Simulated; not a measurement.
# SiF+ (triplet): trial inputs and their diagnosis at distance Si1–F2 = 2.926 Å, part 3 of 3

Gaussian basis; the settings change from run to run. Earlier steps stand in the parts before.

## (4) Try 3

File in.yaml:

```yaml
crystal:
  periodic: [false, false, false]
  atoms:
    - {symbol: Si, position_ang: [0.000000, 0.000000, 0.000000]}
    - {symbol: F, position_ang: [0.000000, 0.000000, 2.926000]}
basis:
  gaussian: {orbitals: "6-31G*", point_charges: [{charge: 1.00, position_ang: [4.510, -0.324, 0.743]}]}
total_charge: 1
magnetization: {spin_polarized: false, initial_magnetization: 2}
correlation: {active_space: {ras: {orbitals: [4, 2, 22], electrons: 11, max_holes: 2, max_particles: 2}, fixed_orbitals: true}}
accuracy: high
```

Launch:

```bash
$ dft run in.yaml --threads 1 --pin off --events-out ev --progress --plain --max-ram 2393MiB
```

What it wrote:

```text
Functional definition: HF
  name "HF"
  cite "Fock, Z. Phys. 61, 126 (1930) doi:10.1007/BF01340294"
  parent pbe
  exchange = exact_x
  correlation = 0
512 factors; integrals over basis functions are off by at most 3.6e-9 eV
mean field evaluation 1: about -10531.3829 eV, gradient 7.6e1 eV
mean field evaluation 2: about -10531.3900 eV, gradient 7.6e1 eV
mean field evaluation 4: about -10534.7060 eV, gradient 6.4e1 eV
mean field evaluation 8: about -10552.7116 eV, gradient 2.9e0 eV
mean field evaluation 16: about -10552.7412 eV, gradient 2.2e-2 eV
mean field evaluation 32: about -10551.9021 eV, gradient 7.3e0 eV
mean field evaluation 64: about -10552.7391 eV, gradient 8.1e-1 eV
mean field evaluation 96: about -10552.7389 eV, gradient 4.7e-2 eV
mean field evaluation 128: about -10552.7261 eV, gradient 1.0e0 eV
mean field evaluation 160: about -10551.0402 eV, gradient 2.7e1 eV
mean field evaluation 192: about -10552.4525 eV, gradient 2.0e0 eV
mean field evaluation 224: about -10552.5139 eV, gradient 1.6e-1 eV
mean field evaluation 256: about -10552.7365 eV, gradient 3.3e-2 eV
mean field evaluation 288: about -10552.7412 eV, gradient 9.2e-5 eV
mean field -10552.74123319 eV, -387.8060874147 hartree, gradient 1.5e-8 eV, S^2 2.000000; 15 other end points of the search recorded, 0 dependent functions left out
reference -10552.74123319 eV, -387.8060874147 hartree; 12, 10 occupied and 22, 24 virtual orbitals, 512 factors
Error: 11 electrons in 28 orbitals form no window around the highest filled level of the reference
```

Run time: 1.1 s. Hardware: 1 thread of Arm Neoverse V2, shared host.

**Diagnosis.** The run stopped with an error. The electron count of the restricted space is wrong. Fix: count the correlated electrons again.

## (5) Try 4

File in.yaml:

```yaml
crystal:
  periodic: [false, false, false]
  atoms:
    - {symbol: Si, position_ang: [0.000000, 0.000000, 0.000000]}
    - {symbol: F, position_ang: [0.000000, 0.000000, 2.926000]}
basis:
  gaussian: {orbitals: 6-31G}
total_charge: 1
magnetization: {spin_polarized: false, initial_magnetization: 2}
correlation: {method: sc_nevpt2, electrons: outside_noble_gas, active_space: {window: {electrons: 4, orbitals: 4}, states: [{multiplicity: 3, weights: [1, 1]}], root: 2}}
```

Launched as before.

What it wrote:

```text
Error: the active space averages no state 2, counted from zero
```

Run time: 0.03 s. Hardware: 1 thread of Arm Neoverse V2, shared host.

**Diagnosis.** The run was refused. The root asked for lies beyond the states averaged. To mend it, average more states or name a lower root.

## (6) How the runs ended

This closing draws on all 3 parts.

| try | level | ended | cause | time |
| --- | --- | --- | --- | --- |
| 1 | CASSCF(2,3)/6-31G | stopped by an error | 4 states are sought, and the space of determinants holds 3 states of this symmetry and spin | 0.57 s |
| 2 | BCCD/STO-3G | not converged | not converged in 300 cycles: update norm 8.528e-7, energy change -1.918e-8 eV | 7 s |
| 3 | CISD/6-31G* | stopped by an error | the electron count of the restricted space is wrong | 1.1 s |
| 4 | NEVPT2(4,4)/6-31G | refused | the root asked for lies beyond the states averaged | 0.03 s |

2 stopped by an error, 1 not converged, 1 refused.
